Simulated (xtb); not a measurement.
**C3H3N (acrylonitrile): GFN2-xTB**

Aim: an optimisation with harmonic vibrations of C3H3N (acrylonitrile). 

The calculation is run with xtb 6.7.1.

11 further runs of the same task are left out: 11 set aside as unsound or not needed.

## Step 1: The system as given

C3H3N: 7 atoms, total charge 0, spin state singlet. SMILES: `C=CC#N`. The coordinates come from a PBE0-D4/def2-TZVP relaxation. The run starts from this shape.

Bond lengths: C1–C2 1.329 Å, C2–C3 1.423 Å, C3–N4 1.152 Å, C1–H5 1.083 Å, C1–H6 1.083 Å, C2–H7 1.085 Å. Angles: C1–C2–C3 122.7°, C2–C3–N4 178.9°, C1–C2–H7 121.5°, C3–C2–H7 115.8°, C2–C1–H5 121.6°, C2–C1–H6 120.6°, H5–C1–H6 117.9°.

## Step 2: An optimisation with harmonic vibrations at GFN2-xTB

File geom.xyz:

```xyz
7

C     -0.54084     0.82955    -0.35056
C      0.37158     0.10522     0.28941
C      0.41332    -1.31588     0.21883
N      0.46512    -2.46575     0.17538
H     -1.30463     0.36669    -0.96330
H     -0.54050     1.90941    -0.27251
H      1.13595     0.57075     0.90275
```

On the command line:

```
$ xtb geom.xyz --gfn 2 --ohess vtight > run.log 2> xtb.err
```

Q: Predict the results. Wanted: total energy at the end; dipole moment; HOMO energy; LUMO energy; HOMO–LUMO gap; dispersion energy; mean polarisability; lowest harmonic wavenumber; highest harmonic wavenumber.

**Answer.** As computed:

At GFN2-xTB:

```
                      quantity         value
       total energy at the end  -10.79113 Eh
                 dipole moment        3.72 D
                   HOMO energy     -11.64 eV
                   LUMO energy      -7.68 eV
                 HOMO–LUMO gap       3.96 eV
             dispersion energy  -7.55 kJ/mol
mean polarisability (D4 model)    40.5 bohr³
    lowest harmonic wavenumber      218 cm⁻¹
   highest harmonic wavenumber     3135 cm⁻¹
             zero-point energy  129.3 kJ/mol
```

At the final geometry: Bond lengths: C1–C2 1.328 Å, C2–C3 1.411 Å, C3–N4 1.146 Å, C1–H5 1.078 Å, C1–H6 1.077 Å, C2–H7 1.083 Å. Angles: C1–C2–C3 122.5°, C2–C3–N4 179.4°, C1–C2–H7 122.4°, C3–C2–H7 115.1°, C2–C1–H5 121.6°, C2–C1–H6 121.5°, H5–C1–H6 116.9°. All 15 modes are real, so the shape is a minimum at this level. Mulliken charges run from -0.23 on N4 to +0.12 on C3. The measured dipole moment is 3.87 D (NIST CCCBDB); the computed value is 0.15 D (4 %) too low.

**Sources of the measured values.**

From NIST CCCBDB, for the gas: dipole moment 3.87 D.

Timing: the xtb run behind this (7 atoms in its input) took 0.19 s of wall time on one thread of AMD EPYC 7R43 (Zen 3). The host was shared with other jobs.
